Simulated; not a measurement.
# PH− (doublet): one geometry, many settings at distance P1–H2 = 1.161 Å

What do other methods and options give for PH− (doublet) at this geometry, and how long do they take?

Program: an electronic-structure code, Gaussian basis. Level of theory: the settings change from run to run. These are calculated values, not measurements.

20 further runs of the same task are left out: 1 for a known fault of the program, 16 that didn't finish, 3 set aside as unsound or not needed.

## Step 1: The system

The geometry derives from a PBE0/def2-TZVPD stationary point (not a proven minimum). One bond is set to the value named and the two fragments are kept rigid.

2 atoms, charge -1, spin multiplicity 2.

Atoms are counted from 1 here; the program's logs count them from 0.

Bond lengths: P1–H2 1.161 Å.

## Step 2: CASSCF(3,2)/6-31++G**

in.yaml reads:

```yaml
crystal:
  periodic: [false, false, false]
  atoms:
    - {symbol: P, position_ang: [0.000000, 0.000000, 0.000000]}
    - {symbol: H, position_ang: [0.000000, 0.000000, 1.161000]}
basis:
  gaussian: {orbitals: "6-31++G**"}
total_charge: -1
magnetization: {spin_polarized: false, initial_magnetization: 1}
correlation: {active_space: {window: {electrons: 3, orbitals: 2}, states: [{multiplicity: 2, weights: [0.5, 0.5]}], root: 0}}
```

Command:

```sh
$ dft run in.yaml --threads 1 --pin off --events-out ev --progress --plain --max-ram 2393MiB
```

Log:

```text
Functional definition: HF
  name "HF"
  cite "Fock, Z. Phys. 61, 126 (1930) doi:10.1007/BF01340294"
  parent pbe
  exchange = exact_x
  correlation = 0
421 factors; integrals over basis functions are off by at most 2.1e-7 eV
mean field evaluation 1: about -9284.0770 eV, gradient 1.2e1 eV
mean field evaluation 2: about -9284.0960 eV, gradient 1.2e1 eV
mean field evaluation 4: about -9284.8906 eV, gradient 1.1e0 eV
mean field evaluation 8: about -9284.9038 eV, gradient 2.2e-1 eV
mean field evaluation 16: about -9284.9041 eV, gradient 2.5e-1 eV
mean field -9284.90438084 eV, -341.2139424615 hartree, gradient 5.4e-6 eV, S^2 0.750000; 2 other end points of the search recorded, 0 dependent functions left out
reference -9284.90438084 eV, -341.2139424615 hartree; 9, 8 occupied and 20, 21 virtual orbitals, 421 factors
state -9284.88036559 eV, -341.2130599174 hartree
state -9284.88036559 eV, -341.2130599174 hartree
Total energy: -9284.88036559 eV, -341.2130599174 hartree
```

Run time: 0.21 s. Hardware: 1 thread of Arm Neoverse V2, shared host.

From the report: 2 determinants; active occupations (of the averaged states) 1.50, 1.50.

## Step 3: BCCD(T) on UHF/x2c-TZVPPall

in.yaml reads:

```yaml
crystal:
  periodic: [false, false, false]
  atoms:
    - {symbol: P, position_ang: [0.000000, 0.000000, 0.000000]}
    - {symbol: H, position_ang: [0.000000, 0.000000, 1.161000]}
basis:
  gaussian: {orbitals: x2c-TZVPPall}
total_charge: -1
magnetization: {spin_polarized: true, initial_magnetization: 1}
correlation: {method: bccd_t, electrons: valence, diis_vectors: 12}
```

The command is unchanged.

Log, cut to the lines that bear on the results:

```text
Functional definition: HF
  name "HF"
  cite "Fock, Z. Phys. 61, 126 (1930) doi:10.1007/BF01340294"
  parent pbe
[...]
320 factors; integrals over basis functions are off by at most 1.1e-3 eV
[...]
mean field -9307.53293750 eV, -342.0455265808 hartree, gradient 5.9e-6 eV, S^2 0.766265; 2 other end points of the search recorded, 0 dependent functions left out
5 core orbitals not correlated: weight in the atoms' cores, before any rotation towards them, 1.000 or more for the frozen orbitals, at most 0.000 for the correlated occupied ones
reference -9307.53293750 eV, -342.0455265808 hartree; 4, 3 occupied and 47, 48 virtual orbitals, 320 factors
second order -3.79614993 eV of doubles, -0.00000000 eV of singles
cycle   1  -4.26857056 eV  change   -4.7e-1 eV  update   5.2e-2
[...]
cycle   9  -4.42208148 eV  change    1.8e-6 eV  update   4.6e-6
perturbative correction -0.16676022 eV, -0.0061283252 hartree
Total energy: -9312.12177921 eV, -342.2141634032 hartree
Relativity: scalar
```

It took 1.1 s on 1 thread of Arm Neoverse V2, shared host.

From the report: ⟨S²⟩ of the determinant 0.766 (pure doublet: 0.75); correlation -4.5888 eV; largest double amplitude 0.05.

## Step 4: HF/cc-pVTZ

in.yaml reads:

```yaml
crystal:
  periodic: [false, false, false]
  atoms:
    - {symbol: P, position_ang: [0.000000, 0.000000, 0.000000]}
    - {symbol: H, position_ang: [0.000000, 0.000000, 1.161000]}
basis:
  gaussian: {orbitals: cc-pVTZ}
total_charge: -1
magnetization: {spin_polarized: true, initial_magnetization: 1}
hamiltonian: {xc: hf, pseudopotentials: {relativity: scalar}}
output: {orbitals: {seedname: orbitals}}
```

Launched as before.

Log:

```text
Functional definition: HF
  name "HF"
  cite "Fock, Z. Phys. 61, 126 (1930) doi:10.1007/BF01340294"
  parent pbe
  exchange = exact_x
  correlation = 0
418 factors; their error is unknown
mean field evaluation 1: about -9304.2989 eV, gradient 8.1e0 eV
mean field evaluation 2: about -9304.8640 eV, gradient 2.8e0 eV
mean field evaluation 4: about -9304.9440 eV, gradient 2.9e-1 eV
mean field evaluation 8: about -9304.9459 eV, gradient 3.5e-2 eV
mean field evaluation 16: about -9305.1602 eV, gradient 3.1e0 eV
mean field -9305.30706695 eV, -341.9637273469 hartree, gradient 1.4e-5 eV, S^2 0.765689; 0 other end points of the search recorded, 0 dependent functions left out
reference -9305.30706695 eV, -341.9637273469 hartree; 9, 8 occupied and 39, 40 virtual orbitals, 418 factors
Total energy: -9305.30706695 eV, -341.9637273469 hartree
Relativity: scalar
```

Wall time 0.15 s (1 thread of Arm Neoverse V2, shared host).

From the report: ⟨S²⟩ of the determinant 0.766 (pure doublet: 0.75).

## Step 5: BCCD on UHF/aug-cc-pVDZ

in.yaml reads:

```yaml
crystal:
  periodic: [false, false, false]
  atoms:
    - {symbol: P, position_ang: [0.000000, 0.000000, 0.000000]}
    - {symbol: H, position_ang: [0.000000, 0.000000, 1.161000]}
basis:
  gaussian: {orbitals: aug-cc-pVDZ, fitting: {mean_field: def2-universal-jkfit}}
total_charge: -1
magnetization: {spin_polarized: true, initial_magnetization: 1}
correlation: {method: bccd, electrons: all, diis_vectors: 2}
output: {forces: true}
```

Same command.

Log, cut to the lines that bear on the results:

```text
Functional definition: HF
  name "HF"
  cite "Fock, Z. Phys. 61, 126 (1930) doi:10.1007/BF01340294"
  parent pbe
[...]
146 factors; integrals over basis functions are off by at most 2.5e-1 eV
[...]
mean field -9285.49991761 eV, -341.2358280341 hartree, gradient 7.8e-6 eV, S^2 0.769564; 15 other end points of the search recorded, 0 dependent functions left out
determinant -9285.49991761 eV, -341.2358280341 hartree, with singles and doubles -9289.44546862 eV, -341.3808243594 hartree
determinant -9284.61150754 eV, -341.2031795663 hartree, with singles and doubles -9287.85965164 eV, -341.3225466604 hartree
determinant -9284.15525375 eV, -341.1864125488 hartree, with singles and doubles -9287.47575580 eV, -341.3084387486 hartree
determinant -9283.09122285 eV, -341.1473101344 hartree, with singles and doubles -9286.38516992 eV, -341.2683604565 hartree
determinant -9282.67850611 eV, -341.1321430741 hartree, with singles and doubles -9286.51876166 eV, -341.2732698627 hartree
determinant -9282.66272142 eV, -341.1315629973 hartree, with singles and doubles -9285.96671743 eV, -341.2529826111 hartree
determinant -9282.43561835 eV, -341.1232171134 hartree, with singles and doubles -9285.68250680 eV, -341.2425380631 hartree
reference -9285.49991761 eV, -341.2358280341 hartree; 9, 8 occupied and 27, 28 virtual orbitals, 146 factors
second order -3.36690904 eV of doubles, -0.00000000 eV of singles
cycle   1  -3.94204136 eV  change    3.5e-3 eV  update   2.7e-3
[...]
cycle  12  -3.94193981 eV  change    4.4e-9 eV  update   5.2e-7
[...]
Total energy: -9289.44185742 eV, -341.3806916502 hartree
Atom 0 at     0.000000     0.000000     0.000000 Å, force     0.000000    -0.000000   -11.476484 eV/Å
Atom 1 at     0.000000     0.000000     1.161000 Å, force    -0.000000     0.000000    11.476484 eV/Å
Dipole moment:     0.000000    -0.000000     0.200435 e Å
```

Wall time 3.9 s (1 thread of Arm Neoverse V2, shared host).

From the report: ⟨S²⟩ of the determinant 0.770 (pure doublet: 0.75); correlation -3.9419 eV; largest double amplitude 0.06.

## Step 6: BCCD on ROHF/aug-cc-pVDZ

in.yaml reads:

```yaml
crystal:
  periodic: [false, false, false]
  atoms:
    - {symbol: P, position_ang: [0.000000, 0.000000, 0.000000]}
    - {symbol: H, position_ang: [0.000000, 0.000000, 1.161000]}
basis:
  gaussian: {orbitals: aug-cc-pVDZ}
total_charge: -1
magnetization: {spin_polarized: false, initial_magnetization: 1}
correlation: {method: bccd, electrons: valence}
output: {forces: true}
```

Same command.

Log, cut to the lines that bear on the results:

```text
Functional definition: HF
  name "HF"
  cite "Fock, Z. Phys. 61, 126 (1930) doi:10.1007/BF01340294"
  parent pbe
[...]
365 factors; integrals over basis functions are off by at most 2.9e-4 eV
[...]
mean field -9285.37792160 eV, -341.2313447635 hartree, gradient 2.0e-6 eV, S^2 0.750000; 3 other end points of the search recorded, 0 dependent functions left out
[...]
determinant -9285.37792160 eV, -341.2313447635 hartree, with singles and doubles -9289.24583249 eV, -341.3734878669 hartree
determinant -9282.65426103 eV, -341.1312520837 hartree, with singles and doubles -9286.30934467 eV, -341.2655739299 hartree
5 core orbitals not correlated: weight in the atoms' cores, before any rotation towards them, 1.000 or more for the frozen orbitals, at most 0.000 for the correlated occupied ones
reference -9285.37792160 eV, -341.2313447635 hartree; 4, 3 occupied and 27, 28 virtual orbitals, 365 factors
second order -3.23467974 eV of doubles, -0.06328144 eV of singles
cycle   1  -3.86860853 eV  change   -7.0e-4 eV  update   3.1e-3
[...]
cycle  10  -3.86807326 eV  change    4.2e-7 eV  update   8.7e-7
[...]
Total energy: -9289.24599486 eV, -341.3734938340 hartree
Atom 0 at     0.000000     0.000000     0.000000 Å, force    -0.000000    -0.000000   -11.466038 eV/Å
Atom 1 at     0.000000     0.000000     1.161000 Å, force     0.000000     0.000000    11.466039 eV/Å
Dipole moment:     0.000000     0.000000     0.200078 e Å
```

It took 1.5 s on 1 thread of Arm Neoverse V2, shared host.

From the report: correlation -3.8681 eV; largest double amplitude 0.06.

## Step 7: BCCD(T) on ROHF/cc-pVDZ

in.yaml reads:

```yaml
crystal:
  periodic: [false, false, false]
  atoms:
    - {symbol: P, position_ang: [0.000000, 0.000000, 0.000000]}
    - {symbol: H, position_ang: [0.000000, 0.000000, 1.161000]}
basis:
  gaussian: {orbitals: cc-pVDZ}
total_charge: -1
magnetization: {spin_polarized: false, initial_magnetization: 1}
correlation: {method: bccd_t, electrons: all, diis_vectors: 4}
output: {forces: true}
```

The command is unchanged.

Log, cut to the lines that bear on the results:

```text
Functional definition: HF
  name "HF"
  cite "Fock, Z. Phys. 61, 126 (1930) doi:10.1007/BF01340294"
  parent pbe
[...]
236 factors; integrals over basis functions are off by at most 5.7e-4 eV
[...]
mean field -9284.60850045 eV, -341.2030690578 hartree, gradient 1.1e-6 eV, S^2 0.750000; 2 other end points of the search recorded, 0 dependent functions left out
reference -9284.60850045 eV, -341.2030690578 hartree; 9, 8 occupied and 14, 15 virtual orbitals, 236 factors
second order -3.03491765 eV of doubles, -0.06187078 eV of singles
cycle   1  -3.51103096 eV  change   -4.1e-1 eV  update   4.2e-2
[...]
cycle  10  -3.62420285 eV  change    9.0e-7 eV  update   7.0e-7
perturbative correction -0.06312378 eV, -0.0023197561 hartree
[...]
Total energy: -9288.29582708 eV, -341.3385758122 hartree
Atom 0 at     0.000000     0.000000     0.000000 Å, force    -0.000000     0.000000   -11.532904 eV/Å
Atom 1 at     0.000000     0.000000     1.161000 Å, force    -0.000000    -0.000000    11.532904 eV/Å
Dipole moment:    -0.000000     0.000000     0.200230 e Å
```

Run time: 0.99 s. Hardware: 1 thread of Arm Neoverse V2, shared host.

From the report: correlation -3.6873 eV; largest double amplitude 0.05.

## Step 8: MRCISD+Q(relaxed)(3,5)/6-31++G**

in.yaml reads:

```yaml
crystal:
  periodic: [false, false, false]
  atoms:
    - {symbol: P, position_ang: [0.000000, 0.000000, 0.000000]}
    - {symbol: H, position_ang: [0.000000, 0.000000, 1.161000]}
basis:
  gaussian: {orbitals: "6-31++G**"}
total_charge: -1
magnetization: {spin_polarized: false, initial_magnetization: 1}
correlation: {method: fic_mrcisd_q_relaxed, electrons: outside_noble_gas, active_space: {window: {electrons: 3, orbitals: 5}}}
```

The command is unchanged.

Log, cut to the lines that bear on the results:

```text
Functional definition: HF
  name "HF"
  cite "Fock, Z. Phys. 61, 126 (1930) doi:10.1007/BF01340294"
  parent pbe
[...]
253 factors; integrals over basis functions are off by at most 1.0e-3 eV
[...]
mean field -9284.90436863 eV, -341.2139420130 hartree, gradient 5.0e-6 eV, S^2 0.750000; 2 other end points of the search recorded, 0 dependent functions left out
reference -9284.90436863 eV, -341.2139420130 hartree; 9, 8 occupied and 20, 21 virtual orbitals, 253 factors
state -9285.50412521 eV, -341.2359826605 hartree
contracted CI cycle   1: correlation 0.00000000 eV, 0.0000000000 hartree, residual 1.27e1 eV
contracted CI cycle   2: correlation -2.43715620 eV, -0.0895638385 hartree, residual 2.44e0 eV
contracted CI cycle   3: correlation -2.55568522 eV, -0.0939196995 hartree, residual 9.20e-1 eV
contracted CI cycle   4: correlation -2.57435554 eV, -0.0946058210 hartree, residual 4.17e-1 eV
contracted CI cycle   5: correlation -2.57889280 eV, -0.0947725624 hartree, residual 2.00e-1 eV
contracted CI cycle   6: correlation -2.57993378 eV, -0.0948108177 hartree, residual 9.73e-2 eV
contracted CI cycle   7: correlation -2.58019776 eV, -0.0948205187 hartree, residual 4.97e-2 eV
contracted CI cycle   8: correlation -2.58027620 eV, -0.0948234015 hartree, residual 2.62e-2 eV
contracted CI cycle   9: correlation -2.58029700 eV, -0.0948241656 hartree, residual 1.35e-2 eV
contracted CI cycle  10: correlation -2.58030203 eV, -0.0948243506 hartree, residual 6.20e-3 eV
contracted CI cycle  11: correlation -2.58030310 eV, -0.0948243899 hartree, residual 2.86e-3 eV
contracted CI cycle  12: correlation -2.58030331 eV, -0.0948243975 hartree, residual 1.20e-3 eV
state -9285.50412521 eV, -341.2359826605 hartree; corrected -9288.23101001 eV, -341.3361938288 hartree
Total energy: -9288.23101001 eV, -341.3361938288 hartree
```

Wall time 0.93 s (1 thread of Arm Neoverse V2, shared host).

From the report: 50 determinants; active occupations 1.97, 1.00, 0.01, 0.01, 0.01.

## Step 9: BCCD(T)/6-31++G**

in.yaml reads:

```yaml
crystal:
  periodic: [false, false, false]
  atoms:
    - {symbol: P, position_ang: [0.000000, 0.000000, 0.000000]}
    - {symbol: H, position_ang: [0.000000, 0.000000, 1.161000]}
basis:
  gaussian: {orbitals: "6-31++G**"}
total_charge: -1
magnetization: {spin_polarized: true, initial_magnetization: 1}
hamiltonian: {xc: {name: B3LYP}, pseudopotentials: {relativity: scalar}}
correlation: {method: bccd_t, electrons: valence}
scf: {lower_state_search: full}
```

The command is unchanged.

Log, cut to the lines that bear on the results:

```text
Functional definition: B3LYP
  name "B3LYP"
  cite "Stephens, Devlin, Chabalowski & Frisch, J. Phys. Chem. 98, 11623 (1994) doi:10.1021/j100096a001"
  cite "Becke, Phys. Rev. A 38, 3098 (1988) doi:10.1103/PhysRevA.38.3098"
  cite "Lee, Yang & Parr, Phys. Rev. B 37, 785 (1988) doi:10.1103/PhysRevB.37.785"
  cite "Vosko, Wilk & Nusair, Can. J. Phys. 58, 1200 (1980) doi:10.1139/p80-159"
[...]
253 factors; integrals over basis functions are off by at most 1.0e-3 eV
[...]
mean field -9322.73778632 eV, -342.6042944684 hartree, gradient 7.5e-6 eV, S^2 0.753965; 5 other end points of the search recorded, 0 dependent functions left out
5 core orbitals not correlated: weight in the atoms' cores, before any rotation towards them, 1.000 or more for the frozen orbitals, at most 0.000 for the correlated occupied ones
reference -9304.73724495 eV, -341.9427867744 hartree; 4, 3 occupied and 20, 21 virtual orbitals, 253 factors
second order -2.71442070 eV of doubles, -0.06888075 eV of singles
cycle   1  -3.12345535 eV  change   -3.4e-1 eV  update   4.4e-2
[...]
cycle  11  -3.24541953 eV  change   -9.6e-7 eV  update   6.9e-6
perturbative correction -0.08397506 eV, -0.0030860264 hartree
Total energy: -9308.06663953 eV, -342.0651397687 hartree
Relativity: scalar
```

Wall time 1.7 s (1 thread of Arm Neoverse V2, shared host).

From the report: ⟨S²⟩ of the determinant 0.754 (pure doublet: 0.75); correlation -3.3294 eV; largest double amplitude 0.06.

## Step 10: NEVPT2(7,6)/6-31G

in.yaml reads:

```yaml
crystal:
  periodic: [false, false, false]
  atoms:
    - {symbol: P, position_ang: [0.000000, 0.000000, 0.000000]}
    - {symbol: H, position_ang: [0.000000, 0.000000, 1.161000]}
basis:
  gaussian: {orbitals: 6-31G}
total_charge: -1
magnetization: {spin_polarized: false, initial_magnetization: 1}
correlation: {method: sc_nevpt2, electrons: all, active_space: {window: {electrons: 7, orbitals: 6}}}
accuracy: high
scf: {lower_state_search: off}
output: {forces: true}
```

Same command.

Log, cut to the lines that bear on the results:

```text
Functional definition: HF
  name "HF"
  cite "Fock, Z. Phys. 61, 126 (1930) doi:10.1007/BF01340294"
  parent pbe
[...]
280 factors; integrals over basis functions are off by at most 2.8e-9 eV
[...]
mean field -9283.74325999 eV, -341.1712720576 hartree, gradient 3.2e-8 eV, S^2 0.750000; 0 other end points of the search recorded, 0 dependent functions left out
reference -9283.74325999 eV, -341.1712720576 hartree; 9, 8 occupied and 6, 7 virtual orbitals, 280 factors
state -9284.30770574 eV, -341.1920150562 hartree
state -9284.30770574 eV, -341.1920150562 hartree; corrected -9284.94533974 eV, -341.2154476735 hartree
[...]
Total energy: -9284.94533974 eV, -341.2154476735 hartree
Atom 0 at     0.000000     0.000000     0.000000 Å, force     0.000000     0.000000   -12.315083 eV/Å
Atom 1 at     0.000000     0.000000     1.161000 Å, force    -0.000000    -0.000000    12.315083 eV/Å
Dipole moment:     0.006651     0.000003     0.355600 e Å
Checks for a lower state left out: stability, starts, cluster_reference, orbital_swaps, neighbouring_geometries, increment
```

It took 0.54 s on 1 thread of Arm Neoverse V2, shared host.

From the report: 300 determinants; active occupations 2.00, 1.99, 1.98, 1.00, 0.02, 0.01.

## Step 11: All runs side by side

Where basis and cores are those of an earlier FCI/6-31++G** run (-9288.2365 eV), and the state is the same kind, the miss against it is given.

| level | correlated | functions | energy (eV) | from FCI (meV) | time |
| --- | --- | --- | --- | --- | --- |
| CASSCF(3,2)/6-31++G** (lowest root of an average) |  | 29 | -9284.8804 |  | 0.21 s |
| BCCD(T) on UHF/x2c-TZVPPall | valence | 56 | -9312.1218 |  | 1.1 s |
| HF/cc-pVTZ (relativity set) |  | 48 | -9305.3071 |  | 0.15 s |
| BCCD on UHF/aug-cc-pVDZ | all | 36 | -9289.4419 |  | 3.9 s |
| BCCD on ROHF/aug-cc-pVDZ | valence | 36 | -9289.2460 |  | 1.5 s |
| BCCD(T) on ROHF/cc-pVDZ | all | 23 | -9288.2958 |  | 0.99 s |
| MRCISD+Q(relaxed)(3,5)/6-31++G** | outside noble gas | 29 | -9288.2310 | 5.5 | 0.93 s |
| BCCD(T)/6-31++G** (on B3LYP orbitals, relativity set) | valence | 29 | -9308.0666 |  | 1.7 s |
| NEVPT2(7,6)/6-31G | all | 15 | -9284.9453 |  | 0.54 s |

## Step 12: Outcome

| quantity | value |
| --- | --- |
| runs | 9 |
| quickest | HF/cc-pVTZ (relativity set), 0.15 s |
| slowest | BCCD on UHF/aug-cc-pVDZ, 3.9 s |

In words: Total energies in different bases, with other cores or another treatment of relativity can't be set against each other. BCCD on UHF/aug-cc-pVDZ took 26 times as long as HF/cc-pVTZ (relativity set); the jobs differ in more than the method.
